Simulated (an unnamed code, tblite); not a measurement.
# Band gap of 1T (CdI2-type) ZrS2: levels of theory against measurement

Reference value: 1.7 eV (measured, temperature not stated, no zero-point or thermal correction, fundamental, indirect, our sources range from 1.68 to 1.78; as tabulated in Rybak et al. (2022), arXiv:2210.12074).

Question: What do IPEA1-xTB, revPBE, PBEsol-D3(BJ), r²SCAN+SOC give, and how far is each from the reference?

Answer: 
| level (code) | value (eV) | cell (Å³/atom) | difference (eV) |
|---|---|---|---|
| IPEA1-xTB (tblite) | 0.42 | 19.68 | -1.28 |
| revPBE (unnamed code) | 1.27 | 33.43 | -0.43 |
| PBEsol-D3(BJ) (unnamed code) | 0.29 | 20.47 | -1.41 |
| r²SCAN+SOC (unnamed code) | 1.15 (indirect) | 22.50 | -0.55 |

Leaving aside IPEA1-xTB (doubt noted below): Of the ranked levels revPBE (-0.43 eV) comes nearest, but only in a cell whose layers have drifted far apart, so this is no sign of a better functional. Among them PBEsol-D3(BJ) (-1.41 eV) misses by most.

Density-functional gaps are differences of (generalised) Kohn–Sham levels of a static lattice; semilocal ones lie below quasiparticle gaps as a rule. Measured gaps hold zero-point and thermal shifts unless a correction is named. Levels without +SOC have no spin–orbit coupling; where heavier elements are present it shifts gaps, mostly down, and can invert bands.  IPEA1-xTB: the cell has another shape than the first-principles one, perhaps another minimum in the same group. IPEA1-xTB: the gap is read on the k mesh or supercell of the run alone and can be too large. IPEA1-xTB: this parameter set was refitted to ionisation energies, not structures. revPBE: the layers hardly bind, and the relaxed cell has c = 8.41 Å against 5.81 Å in the measured one, so the gap is that of nearly separate layers, not of the real crystal. revPBE: the cell comes from a level without a dispersion term, which matters for the spacing of layers, chains or molecules. Values are at the level's own relaxed cell; r²SCAN+SOC at the measured cell (atoms relaxed with PBEsol). Cutoffs differ between the levels. The unnamed code's density-functional and Hartree–Fock values are scalar-relativistic unless marked +SOC, with PAW data made under PBE.

Differences are worked out from the printed values.

The unnamed code is a quantum-chemistry and plane-wave program.
